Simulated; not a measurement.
Sc, first-principles data

Sc:
```xyz
2
Lattice="3.3291 0.0000 0.0000 -1.6645 2.8830 0.0000 0.0000 0.0000 5.1911" Properties=species:S:1:pos:R:3 pbc="T T T"
Sc     0.0000     1.9220     3.8934
Sc     1.6645     0.9610     1.2978
```

Space group P6_3/mmc (No. 194), hcp (Mg type); conventional cell a = b = 3.3291 Å, c = 5.1911 Å, α = β = 90.00°, γ = 120.00°.

Method: DFT-r²SCAN with PAW potentials. Geometry: relaxed at this level of theory. Other levels are named where they apply.

Cell and energy:

| Quantity | Value |
|---|---|
| Volume per atom | 24.91 Å³ |
| Density | 3.00 g/cm³ |

Electronic structure:

| Item | Result |
|---|---|
| Electronic character | metallic (no gap) |
| Density of states at the Fermi level | 2.1 states/eV per atom (mean over ±0.08 eV) |

Mechanics:

| Quantity | Value |
|---|---|
| Bulk modulus (Birch–Murnaghan fit) | 55.0 GPa |
| Pressure derivative B′ | 3.2 |
| Elastic constants (relaxed ions, GPa) | C11 = 97.6, C12 = 44.5, C13 = 29.4, C33 = 96.7, C44 = 27.7 |
| Mechanical stability | stable (all eigenvalues of C positive) |
| Hill bulk and shear moduli | 55.3 and 28.8 GPa |
| Young's modulus | 73.5 GPa |
| Poisson's ratio | 0.28 |
| Debye temperature from the elastic constants | 352 K |

Phonons:

| Quantity | Result |
|---|---|
| Highest zone-centre frequency | 6.98 THz |
| Zone-centre stability | no imaginary mode at Γ |

Measured values beside these (the calculation is for a static lattice, so differences also hold thermal and zero-point effects unless the basis says static lattice):

| quantity | measured | r²SCAN | basis and source |
|---|---|---|---|
| V (Å³/atom) | 24.77 | 24.91 | static lattice; 0 K; as given in K. Lejaeghere, V. Van Speybroeck, G. Van Oost et al., Critical reviews in solid state and materials sciences (2013), arXiv:1204.2733 |
| B₀ (GPa) | 55.6 | 55.0 | static lattice; 0 K; zero-point energy and finite temperature contributions removed; sources disagree; as given in Vázquez-Parga, Fernández-Martínez, Viñes, J. Chem. Theory Comput. (2023), doi:10.1021/acs.jctc.3c00612 |
| C11 (GPa) | 99.0 | 97.6 | temperature not stated; as given in Michael J. Mehl, Dimitrios A. Papaconstantopoulos, Physical review. B, Condensed matter (1996), arXiv:mtrl-th/9602003 |
| C13 (GPa) | 29.0 | 29.4 | temperature not stated; as given in Michael J. Mehl, Dimitrios A. Papaconstantopoulos, Physical review. B, Condensed matter (1996), arXiv:mtrl-th/9602003 |
| C33 (GPa) | 107 | 96.7 | temperature not stated; as given in Michael J. Mehl, Dimitrios A. Papaconstantopoulos, Physical review. B, Condensed matter (1996), arXiv:mtrl-th/9602003 |
| C44 (GPa) | 28.0 | 27.7 | temperature not stated; as given in Michael J. Mehl, Dimitrios A. Papaconstantopoulos, Physical review. B, Condensed matter (1996), arXiv:mtrl-th/9602003 |

The r²SCAN relaxation kept the symmetry of its start. The run is not spin-polarised. As this level gives no gap, shear constants depend on the k-mesh and smearing (Fermi–Dirac, 0.1 eV here). As this level gives no gap, phonon frequencies hold no LO–TO term and depend on the k-mesh and smearing (Fermi–Dirac, 0.1 eV here). Axis ratios of metals converge slowly with the k-mesh, so a and c are less sure than the volume. On the denser mesh and wider smearing of the elastic run this cell carries a stress of 0.4 GPa.

Potentials: the later of the program's two PAW sets.
